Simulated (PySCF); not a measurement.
# Ethenylcyclopropane (C5H8): geometry, NMR shifts, spin-spin couplings, electronic excitations and core binding energies

Wanted: the NMR shifts, spin-spin couplings, electronic excitations and core binding energies of Ethenylcyclopropane (C5H8) (`C=CC1CC1`), by calculation.

Computed with PySCF 2.14.0, with density-fitted response routines of our own, on a single molecule in the gas phase. Atoms are numbered from 0 throughout.

## 1. The starting structure

13 atoms, charge 0, multiplicity 1; geometry from: MMFF94s.

Bonds of the start (Å): C0–C1 1.34, C1–C2 1.46, C2–C3 1.51, C3–C4 1.50, C4–C2 1.51, C0–H5 1.09, C0–H6 1.08, C1–H7 1.09, C2–H8 1.09, C3–H9 1.08, C3–H10 1.08, C4–H11 1.08, C4–H12 1.08.

## 2. Optimising the geometry at PBE0-D3(BJ)/def2-SVP

The job: settings as JSON, then the geometry in Å.

```
{"job": {"xc": "PBE0", "basis": "def2-SVP", "d3": "d3bj", "grid": 1, "kind": "geom"}, "charge": 0, "multiplicity": 1}
C      1.960190    -0.073893     0.741157
C      1.143295     0.127127    -0.300800
C     -0.245732     0.582752    -0.219284
C     -1.286637    -0.341500     0.356011
C     -1.270866    -0.058239    -1.117636
H      1.622421     0.088540     1.759631
H      2.981968    -0.406883     0.592410
H      1.540383    -0.045417    -1.299952
H     -0.360154     1.644931    -0.023037
H     -2.078557     0.098949     0.950854
H     -0.987194    -1.330483     0.684515
H     -0.965147    -0.859232    -1.781204
H     -2.053969     0.573348    -1.521543
```

**Question.** This job is followed by: GIAO PBE0/pcSseg-1 NMR shielding, non-relativistic, gas phase; B3LYP/pcJ-1 indirect spin-spin coupling, non-relativistic, gas phase; TDDFT B3LYP/def2-SVPD, vertical, gas phase, core orbitals frozen in the response; GIAO PBE0/pcSseg-2 NMR shielding, non-relativistic, gas phase; delta-SCF UKS SCAN, pcX-2 on the ionised atom, pcseg-1 elsewhere, spin-free X2C. What will the session give for the following? point group; rotational constants (main isotopes); ¹³C shifts against TMS (PBE0/pcSseg-1, means over atoms taken as alike); ¹H shifts against TMS (PBE0/pcSseg-1, means over atoms taken as alike); largest coupling of the table (B3LYP/pcJ-1); lowest singlet (B3LYP/def2-SVPD); lowest triplet; vertical ionisation energy (ΔSCF); C1s binding energies, SCAN/pcX-2; range of the shift of C1.

**Answer**, as computed:

| quantity | value |
| --- | --- |
| point group | C1 |
| rotational constants (main isotopes) | 11.58, 3.68, 3.32 GHz |
| ¹³C shifts against TMS (PBE0/pcSseg-1, means over atoms taken as alike) | 148.8, 119.0, 15.7, 6.7 ppm |
| ¹H shifts against TMS (PBE0/pcSseg-1, means over atoms taken as alike) | 6.48, 5.18, 5.13, 1.21, 0.56, 0.43 ppm |
| measured, and computed on the same scale | C2 δ 14.7, 15.7; C3 δ 6.6, 6.7; H7 δ 5.32, 6.48; H6 δ 4.84, 5.18; H5 δ 5.04, 5.13; H8 δ 1.35, 1.21 ppm |
| largest coupling of the table (B3LYP/pcJ-1) | ¹J(C,H) C3–H9, 169.2 Hz |
| lowest singlet (B3LYP/def2-SVPD) | 6.62 eV (187 nm), f = 0.228 |
| lowest triplet | 4.32 eV |
| vertical ionisation energy (ΔSCF) | 9.20 eV |
| C1s binding energies, SCAN/pcX-2 | C2 290.74, C3 290.61, C1 290.51, C0 289.97 eV |
| range of the shift of C1 | 148.8 to 153.8 ppm |

In words: C1 (alkene CH) lies farthest downfield among carbon, at 148.8 ppm; the olefinic region. Against the measured ¹³C shifts the unscaled results are off by 0.6 ppm on average (signed mean +0.6, 2 signals). Against the measured ¹H shifts the unscaled results are off by 0.44 ppm on average (signed mean +0.36, 4 signals). Vibration, temperature and solvent are missing from the calculation, and it holds one conformer, so part of the miss against the measured shifts is not the functional's. Couplings across rotatable bonds belong to this one conformer; where others are populated, the observed values are averages. The 6 measured couplings differ from the computed sizes by 0.9 Hz on average; vibrational averaging and surroundings are not included. The lowest singlet, at 6.62 eV, is HOMO→LUMO 0.75, HOMO−1→LUMO 0.08 and is bright. The lowest triplet lies 2.30 eV below the lowest singlet (triplets in Tamm-Dancoff, singlets in full TDDFT). The dipole moment, 0.45 D, compares with 0.50 D measured (one conformer here).

**Sources of the measured values.**

Pretsch, Buehlmann, Badertscher, Structure Determination of Organic Compounds, 4th ed. (2009) reports, for a solution: ¹³C shift of C2 against TMS 14.7 ppm; ¹³C shift of C3, C4 against TMS 6.6 ppm; ¹H shift of H7 against TMS 5.32 ppm; ¹H shift of H6 against TMS 4.84 ppm; ¹H shift of H5 against TMS 5.04 ppm; ¹H shift of H8 against TMS 1.35 ppm.

NIST CCCBDB Release 22 (SRD 101), experimental dipoles reports, for the gas: dipole moment 0.502 D.

Cost: 6 timed runs behind this (inputs of 13 atoms) took 15 to 67 s of wall time each (median 47 s), on one thread (processor not recorded). Among them: PBE0/pcSseg-1 NMR shielding, 15 s; B3LYP/pcJ-1 indirect spin-spin coupling, 26 s; TDDFT B3LYP/def2-SVPD, 44 s; PBE0/pcSseg-2 NMR shielding, 64 s; PBE0-D3(BJ)/def2-SVP geometry optimisation, 67 s. Each time covers all that its run computed.
